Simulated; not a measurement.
# AlBH₅ (doublet): correlated methods under varied settings at distance Al1–H4 along a hydrogen transfer = 1.943 Å

What do other methods and options give for AlBH₅ (doublet) at this geometry, and how long do they take?

The runs use an electronic-structure code, Gaussian basis; the settings change from run to run.

3 further runs of the same task are left out: 3 that didn't finish.

## 1. What is computed

The geometry derives from fragments relaxed apart (PBE0/def2-TZVP) and kept rigid, so it is no stationary point. A hydrogen atom is moved between rigid fragments.

7 atoms, charge 0, spin multiplicity 2.

Atoms are counted from 1 here; the program's logs count them from 0.

Bond lengths: Al1–H2 1.586 Å, Al1–H3 1.586 Å, Al1–H4 1.943 Å, H4–B5 1.170 Å, B5–H6 1.191 Å, B5–H7 1.191 Å. Angles: H2–Al1–H3 120.0°, H2–Al1–H4 120.0°, H3–Al1–H4 120.0°, Al1–H4–B5 180.0°, H4–B5–H6 115.3°, H4–B5–H7 115.3°, H6–B5–H7 129.4°.

## 2. CCSDT(Q)/B on UHF/STO-3G

File in.yaml:

```yaml
crystal:
  periodic: [false, false, false]
  atoms:
    - {symbol: Al, position_ang: [-0.964607, 0.000000, 0.000000]}
    - {symbol: H, position_ang: [-1.757531, 1.373384, 0.000000]}
    - {symbol: H, position_ang: [-1.757531, -1.373384, 0.000000]}
    - {symbol: H, position_ang: [0.978393, 0.000000, 0.000000]}
    - {symbol: B, position_ang: [2.148393, 0.000000, 0.000000]}
    - {symbol: H, position_ang: [2.657466, 0.000000, 1.077008]}
    - {symbol: H, position_ang: [2.657466, 0.000000, -1.077008]}
basis:
  gaussian: {orbitals: STO-3G}
magnetization: {spin_polarized: true, initial_magnetization: 1}
correlation: {method: ccsdt_q_b, electrons: outside_noble_gas}
```

Run with:

```console
> dft run in.yaml --threads 1 --pin off --events-out ev --progress --plain --max-ram 2393MiB
```

Output (excerpt; [...] marks lines left out):

```text
Functional definition: HF
  name "HF"
  cite "Fock, Z. Phys. 61, 126 (1930) doi:10.1007/BF01340294"
  parent pbe
[...]
308 factors; integrals over basis functions are off by at most 3.8e-8 eV
[...]
mean field -7241.37091022 eV, -266.1154725730 hartree, gradient 1.3e-6 eV, S^2 0.757366; 4 other end points of the search recorded, 0 dependent functions left out
determinant -7241.37091022 eV, -266.1154725730 hartree, with singles and doubles -7243.85469953 eV, -266.2067501468 hartree
determinant -7240.37299597 eV, -266.0787999009 hartree, with singles and doubles -7243.03658811 eV, -266.1766851067 hartree
determinant -7238.69465059 eV, -266.0171218457 hartree, with singles and doubles -7241.41035314 eV, -266.1169220738 hartree
6 core orbitals not correlated: weight in the atoms' cores, before any rotation towards them, 0.999 or more for the frozen orbitals, at most 0.000 for the correlated occupied ones
reference -7241.37091022 eV, -266.1154725730 hartree; 6, 5 occupied and 7, 8 virtual orbitals, 308 factors
second order -1.66434793 eV of doubles, -0.00000000 eV of singles
cycle   1  -2.18611473 eV  change   -5.2e-1 eV  update   6.0e-2
[...]
cycle  14  -2.51319983 eV  change   -7.4e-7 eV  update   5.8e-7
perturbative correction -0.00035786 eV, -0.0000131510 hartree
Total energy: -7243.88446791 eV, -266.2078441143 hartree
```

It took 3.8 s on 1 thread of Arm Neoverse V1, shared host.

From the report: ⟨S²⟩ of the determinant 0.757 (pure doublet: 0.75); correlation -2.5136 eV; T1 0.008; largest double amplitude 0.06.

## 3. CCSD(T) on UHF/cc-pVDZ

Changes to in.yaml since step 2:

```diff
@@ -11,4 +11,4 @@
 basis:
-  gaussian: {orbitals: STO-3G}
+  gaussian: {orbitals: cc-pVDZ}
 magnetization: {spin_polarized: true, initial_magnetization: 1}
-correlation: {method: ccsdt_q_b, electrons: outside_noble_gas}
+correlation: {method: ccsd_t, electrons: outside_noble_gas, diis_vectors: 1}
```

Same command.

Output (excerpt; [...] marks lines left out):

```text
Functional definition: HF
  name "HF"
  cite "Fock, Z. Phys. 61, 126 (1930) doi:10.1007/BF01340294"
  parent pbe
[...]
525 factors; integrals over basis functions are off by at most 1.2e-3 eV
[...]
mean field -7329.86089827 eV, -269.3674196534 hartree, gradient 8.6e-6 eV, S^2 0.757237; 11 other end points of the search recorded, 0 dependent functions left out
determinant -7329.86089827 eV, -269.3674196534 hartree, with singles and doubles -7335.32832248 eV, -269.5683437871 hartree
determinant -7329.58274703 eV, -269.3571977836 hartree, with singles and doubles -7335.08614027 eV, -269.5594437550 hartree
determinant -7329.36615589 eV, -269.3492382060 hartree, with singles and doubles -7335.04731124 eV, -269.5580168143 hartree
determinant -7329.86089827 eV, -269.3674196534 hartree, with singles and doubles -7335.32841038 eV, -269.5683470173 hartree
determinant -7329.58274703 eV, -269.3571977836 hartree, with singles and doubles -7335.08648206 eV, -269.5594563157 hartree
determinant -7329.36615589 eV, -269.3492382060 hartree, with singles and doubles -7335.04738911 eV, -269.5580196761 hartree
6 core orbitals not correlated: weight in the atoms' cores, before any rotation towards them, 1.000 or more for the frozen orbitals, at most 0.000 for the correlated occupied ones
reference -7329.86089827 eV, -269.3674196534 hartree; 6, 5 occupied and 45, 46 virtual orbitals, 525 factors
second order -4.26273118 eV of doubles, -0.00000000 eV of singles
cycle   1  -5.46751274 eV  change   -6.4e-7 eV  update   1.6e-6
perturbative correction -0.09330804 eV, -0.0034290072 hartree
Total energy: -7335.42171906 eV, -269.5717760479 hartree
```

Run time: 10 s. Hardware: 1 thread of Arm Neoverse V1, shared host.

From the report: ⟨S²⟩ of the determinant 0.757 (pure doublet: 0.75); correlation -5.5608 eV; T1 0.011; largest double amplitude 0.04.

## 4. MP2 on ROHF/cc-pVDZ

Changes to in.yaml since step 3:

```diff
@@ -12,3 +12,3 @@
   gaussian: {orbitals: cc-pVDZ}
-magnetization: {spin_polarized: true, initial_magnetization: 1}
-correlation: {method: ccsd_t, electrons: outside_noble_gas, diis_vectors: 1}
+magnetization: {spin_polarized: false, initial_magnetization: 1}
+correlation: {method: mp2, electrons: outside_noble_gas}
```

Same command.

Output (excerpt; [...] marks lines left out):

```text
Functional definition: HF
  name "HF"
  cite "Fock, Z. Phys. 61, 126 (1930) doi:10.1007/BF01340294"
  parent pbe
[...]
525 factors; integrals over basis functions are off by at most 1.2e-3 eV
[...]
mean field -7329.80230401 eV, -269.3652663540 hartree, gradient 4.2e-9 eV, S^2 0.750000; 11 other end points of the search recorded, 0 dependent functions left out
[...]
6 core orbitals not correlated: weight in the atoms' cores, before any rotation towards them, 1.000 or more for the frozen orbitals, at most 0.000 for the correlated occupied ones
reference -7329.80230401 eV, -269.3652663540 hartree; 6, 5 occupied and 45, 46 virtual orbitals, 525 factors
second order -4.29026151 eV of doubles, -0.03236857 eV of singles
Total energy: -7334.12493409 eV, -269.5241200795 hartree
```

It took 3.1 s on 1 thread of Arm Neoverse V1, shared host.

## 5. BCCD on ROHF/cc-pVDZ

Changes to in.yaml since step 4:

```diff
@@ -13,2 +13,2 @@
 magnetization: {spin_polarized: false, initial_magnetization: 1}
-correlation: {method: mp2, electrons: outside_noble_gas}
+correlation: {method: bccd, electrons: outside_noble_gas}
```

Launched as before.

Output (excerpt; [...] marks lines left out):

```text
Functional definition: HF
  name "HF"
  cite "Fock, Z. Phys. 61, 126 (1930) doi:10.1007/BF01340294"
  parent pbe
[...]
525 factors; integrals over basis functions are off by at most 1.2e-3 eV
[...]
mean field -7329.80230401 eV, -269.3652663540 hartree, gradient 4.2e-9 eV, S^2 0.750000; 12 other end points of the search recorded, 0 dependent functions left out
[...]
determinant -7329.80230401 eV, -269.3652663540 hartree, with singles and doubles -7335.32713311 eV, -269.5683000783 hartree
determinant -7329.48001981 eV, -269.3534226281 hartree, with singles and doubles -7335.08433770 eV, -269.5593775119 hartree
determinant -7329.28501493 eV, -269.3462563309 hartree, with singles and doubles -7335.04579064 eV, -269.5579609334 hartree
determinant -7329.80230401 eV, -269.3652663540 hartree, with singles and doubles -7335.32724373 eV, -269.5683041436 hartree
determinant -7329.48001981 eV, -269.3534226281 hartree, with singles and doubles -7335.08437422 eV, -269.5593788539 hartree
determinant -7329.28501493 eV, -269.3462563309 hartree, with singles and doubles -7335.04580592 eV, -269.5579614950 hartree
6 core orbitals not correlated: weight in the atoms' cores, before any rotation towards them, 1.000 or more for the frozen orbitals, at most 0.000 for the correlated occupied ones
reference -7329.80230401 eV, -269.3652663540 hartree; 6, 5 occupied and 45, 46 virtual orbitals, 525 factors
second order -4.29026151 eV of doubles, -0.03236857 eV of singles
cycle   1  -5.52403367 eV  change    9.1e-4 eV  update   2.6e-3
[...]
cycle   7  -5.52263060 eV  change   -4.1e-6 eV  update   6.6e-6
Total energy: -7335.32493461 eV, -269.5682192850 hartree
```

It took 9 s on 1 thread of Arm Neoverse V1, shared host.

From the report: correlation -5.5226 eV; largest double amplitude 0.04.

## 6. HF/cc-pVDZ

Changes to in.yaml since step 5:

```diff
@@ -11,4 +11,5 @@
 basis:
-  gaussian: {orbitals: cc-pVDZ}
-magnetization: {spin_polarized: false, initial_magnetization: 1}
-correlation: {method: bccd, electrons: outside_noble_gas}
+  gaussian: {orbitals: cc-pVDZ, point_charges: [{charge: -1.00, position_ang: [7.645, 0.823, -0.181]}]}
+magnetization: {spin_polarized: true, initial_magnetization: 1}
+hamiltonian: {xc: hf}
+output: {forces: true, orbitals: {seedname: orbitals}}
```

Same command.

Output (excerpt; [...] marks lines left out):

```text
Functional definition: HF
  name "HF"
  cite "Fock, Z. Phys. 61, 126 (1930) doi:10.1007/BF01340294"
  parent pbe
[...]
525 factors; integrals over basis functions are off by at most 1.2e-3 eV
[...]
mean field -7329.95734177 eV, -269.3709638866 hartree, gradient 3.9e-6 eV, S^2 0.755868; 5 other end points of the search recorded, 0 dependent functions left out
[...]
reference -7329.95734177 eV, -269.3709638866 hartree; 12, 11 occupied and 45, 46 virtual orbitals, 525 factors
Total energy: -7329.95734177 eV, -269.3709638866 hartree
Atom 0 at    -0.964607     0.000000     0.000000 Å, force    -1.234785     0.002582     2.108711 eV/Å
Atom 1 at    -1.757531     1.373384     0.000000 Å, force    -0.235951     0.249959    -0.791899 eV/Å
Atom 2 at    -1.757531    -1.373384     0.000000 Å, force    -0.246878    -0.260645    -0.798398 eV/Å
Atom 3 at     0.978393     0.000000     0.000000 Å, force    -0.315197     0.010022    -0.111197 eV/Å
Atom 4 at     2.148393     0.000000     0.000000 Å, force     1.371339     0.037957    -0.408389 eV/Å
Atom 5 at     2.657466     0.000000     1.077008 Å, force     0.230760    -0.016386    -0.106055 eV/Å
Atom 6 at     2.657466     0.000000    -1.077008 Å, force     0.468025    -0.020007     0.112567 eV/Å
Dipole moment:     0.681831     0.013389    -0.283165 e Å
```

Run time: 2.3 s. Hardware: 1 thread of Arm Neoverse V1, shared host.

From the report: ⟨S²⟩ of the determinant 0.756 (pure doublet: 0.75).

## 7. CCSDT on ROHF/STO-3G

Changes to in.yaml since step 6:

```diff
@@ -11,5 +11,7 @@
 basis:
-  gaussian: {orbitals: cc-pVDZ, point_charges: [{charge: -1.00, position_ang: [7.645, 0.823, -0.181]}]}
-magnetization: {spin_polarized: true, initial_magnetization: 1}
-hamiltonian: {xc: hf}
-output: {forces: true, orbitals: {seedname: orbitals}}
+  gaussian: {orbitals: STO-3G}
+magnetization: {spin_polarized: false, initial_magnetization: 1}
+hamiltonian: {pseudopotentials: {relativity: scalar}}
+correlation: {method: ccsdt, electrons: outside_noble_gas, diis_vectors: 1}
+accuracy: high
+scf: {omitted_lower_state_checks: [cluster_reference]}
```

Launched as before.

Output (excerpt; [...] marks lines left out):

```text
Functional definition: HF
  name "HF"
  cite "Fock, Z. Phys. 61, 126 (1930) doi:10.1007/BF01340294"
  parent pbe
[...]
320 factors; integrals over basis functions are off by at most 1.2e-8 eV
[...]
mean field -7250.56869945 eV, -266.4534850926 hartree, gradient 5.2e-9 eV, S^2 0.750000; 3 other end points of the search recorded, 0 dependent functions left out
6 core orbitals not correlated: weight in the atoms' cores, before any rotation towards them, 0.999 or more for the frozen orbitals, at most 0.000 for the correlated occupied ones
reference -7250.56869945 eV, -266.4534850926 hartree; 6, 5 occupied and 7, 8 virtual orbitals, 320 factors
second order -1.68350157 eV of doubles, -0.02038653 eV of singles
cycle   1  -2.23623941 eV  change   -5.3e-1 eV  update   6.1e-2
[...]
cycle  41  -2.56545420 eV  change  -1.4e-10 eV  update   1.0e-9
Total energy: -7253.13415365 eV, -266.5477637957 hartree
Relativity: scalar
Checks for a lower state left out: cluster_reference
```

Wall time 1.9 s (1 thread of Arm Neoverse V1, shared host).

From the report: correlation -2.5655 eV; T1 0.012; largest double amplitude 0.06.

## 8. NEVPT2(3,3)/STO-3G

Changes to in.yaml since step 7:

```diff
@@ -13,5 +13,3 @@
 magnetization: {spin_polarized: false, initial_magnetization: 1}
-hamiltonian: {pseudopotentials: {relativity: scalar}}
-correlation: {method: ccsdt, electrons: outside_noble_gas, diis_vectors: 1}
-accuracy: high
-scf: {omitted_lower_state_checks: [cluster_reference]}
+hamiltonian: {pseudopotentials: {relativity: none}}
+correlation: {method: sc_nevpt2, electrons: all, active_space: {window: {electrons: 3, orbitals: 3}}}
```

Same command.

Output (excerpt; [...] marks lines left out):

```text
Functional definition: HF
  name "HF"
  cite "Fock, Z. Phys. 61, 126 (1930) doi:10.1007/BF01340294"
  parent pbe
[...]
218 factors; integrals over basis functions are off by at most 5.7e-5 eV
[...]
mean field -7241.32252754 eV, -266.1136945423 hartree, gradient 2.9e-6 eV, S^2 0.750000; 3 other end points of the search recorded, 0 dependent functions left out
reference -7241.32252754 eV, -266.1136945423 hartree; 12, 11 occupied and 7, 8 virtual orbitals, 218 factors
state -7241.76500876 eV, -266.1299554275 hartree
state -7241.76500876 eV, -266.1299554275 hartree; corrected -7243.37381636 eV, -266.1890780160 hartree
state -7240.74242657 eV, -266.0923762250 hartree
state -7240.74242657 eV, -266.0923762250 hartree; corrected -7242.52260437 eV, -266.1577965526 hartree
state -7241.76500876 eV, -266.1299554275 hartree; corrected -7243.37381636 eV, -266.1890780160 hartree
Total energy: -7243.37381636 eV, -266.1890780160 hartree
```

Run time: 0.33 s. Hardware: 1 thread of Arm Neoverse V1, shared host.

From the report: 9 determinants; active occupations 1.97, 1.00, 0.02.

## 9. MRCISD+Q(relaxed)(1,6)/6-31G

Changes to in.yaml since step 8:

```diff
@@ -11,5 +11,5 @@
 basis:
-  gaussian: {orbitals: STO-3G}
+  gaussian: {orbitals: 6-31G}
 magnetization: {spin_polarized: false, initial_magnetization: 1}
-hamiltonian: {pseudopotentials: {relativity: none}}
-correlation: {method: sc_nevpt2, electrons: all, active_space: {window: {electrons: 3, orbitals: 3}}}
+correlation: {method: fic_mrcisd_q_relaxed, electrons: outside_noble_gas, active_space: {window: {electrons: 1, orbitals: 6}}}
+accuracy: high
```

Same command.

Output (excerpt; [...] marks lines left out):

```text
Functional definition: HF
  name "HF"
  cite "Fock, Z. Phys. 61, 126 (1930) doi:10.1007/BF01340294"
  parent pbe
[...]
770 factors; integrals over basis functions are off by at most 4.2e-9 eV
[...]
mean field -7328.49821130 eV, -269.3173418309 hartree, gradient 1.1e-8 eV, S^2 0.750000; 10 other end points of the search recorded, 0 dependent functions left out
reference -7328.49821130 eV, -269.3173418309 hartree; 12, 11 occupied and 20, 21 virtual orbitals, 770 factors
state -7328.49821130 eV, -269.3173418309 hartree
contracted CI cycle   1: correlation 0.00000000 eV, 0.0000000000 hartree, residual 1.25e1 eV
contracted CI cycle   2: correlation -3.03365434 eV, -0.1114847407 hartree, residual 1.72e0 eV
contracted CI cycle   3: correlation -3.11541056 eV, -0.1144892263 hartree, residual 4.26e-1 eV
contracted CI cycle   4: correlation -3.11987403 eV, -0.1146532560 hartree, residual 1.09e-1 eV
[...]
contracted CI cycle   6: correlation -3.12026895 eV, -0.1146677690 hartree, residual 1.19e-2 eV
contracted CI cycle   7: correlation -3.12027257 eV, -0.1146679019 hartree, residual 3.90e-3 eV
contracted CI cycle   8: correlation -3.12027291 eV, -0.1146679145 hartree, residual 1.14e-3 eV
contracted CI cycle   9: correlation -3.12027294 eV, -0.1146679155 hartree, residual 3.40e-4 eV
contracted CI cycle  10: correlation -3.12027294 eV, -0.1146679157 hartree, residual 1.04e-4 eV
contracted CI cycle  11: correlation -3.12027294 eV, -0.1146679157 hartree, residual 3.47e-5 eV
contracted CI cycle  12: correlation -3.12027294 eV, -0.1146679157 hartree, residual 1.09e-5 eV
contracted CI cycle  13: correlation -3.12027294 eV, -0.1146679157 hartree, residual 3.16e-6 eV
contracted CI cycle  14: correlation -3.12027294 eV, -0.1146679157 hartree, residual 8.74e-7 eV
state -7328.49821130 eV, -269.3173418309 hartree; corrected -7331.85713692 eV, -269.4407800707 hartree
WARN: 5 active orbitals are nearly empty or full. The corrections depend on them more than the energy does, and are more stable in an active space without them
Total energy: -7331.85713692 eV, -269.4407800707 hartree
```

Run time: 4.1 s. Hardware: 1 thread of Arm Neoverse V1, shared host.

From the report: 3 determinants; active occupations 1.00, 0.00, 0.00, 0.00, 0.00, 0.00. The report marks this result as in doubt.

## 10. The runs in one table

Where basis and cores are those of an earlier UCCSDT(Q)/cc-pVDZ run (-7335.4509 eV), and the state is the same kind, the miss against it is given. † marks a result that the program doubts.

| level | correlated | functions | energy (eV) | from UCCSDT(Q) (meV) | time |
| --- | --- | --- | --- | --- | --- |
| CCSDT(Q)/B on UHF/STO-3G | outside noble gas | 19 | -7243.8845 |  | 3.8 s |
| CCSD(T) on UHF/cc-pVDZ | outside noble gas | 57 | -7335.4217 | 29.2 | 10 s |
| MP2 on ROHF/cc-pVDZ | outside noble gas | 57 | -7334.1249 | 1326.0 | 3.1 s |
| BCCD on ROHF/cc-pVDZ | outside noble gas | 57 | -7335.3249 | 126.0 | 9 s |
| HF/cc-pVDZ (beside a point charge) |  | 57 | -7329.9573 |  | 2.3 s |
| CCSDT on ROHF/STO-3G (relativity set) | outside noble gas | 19 | -7253.1342 |  | 1.9 s |
| NEVPT2(3,3)/STO-3G | all | 19 | -7243.3738 |  | 0.33 s |
| MRCISD+Q(relaxed)(1,6)/6-31G † | outside noble gas | 32 | -7331.8571 |  | 4.1 s |

## 11. Summary of results

```
quantity                         value
    runs                             8
quickest    NEVPT2(3,3)/STO-3G, 0.33 s
 slowest  CCSD(T) on UHF/cc-pVDZ, 10 s
```

**Reading.** Total energies in different bases, with other cores or another treatment of relativity can't be set against each other. CCSD(T) on UHF/cc-pVDZ took 32 times as long as NEVPT2(3,3)/STO-3G; the jobs differ in more than the method. Among the correlated runs with a miss given, it spans +29 to +1326 meV.
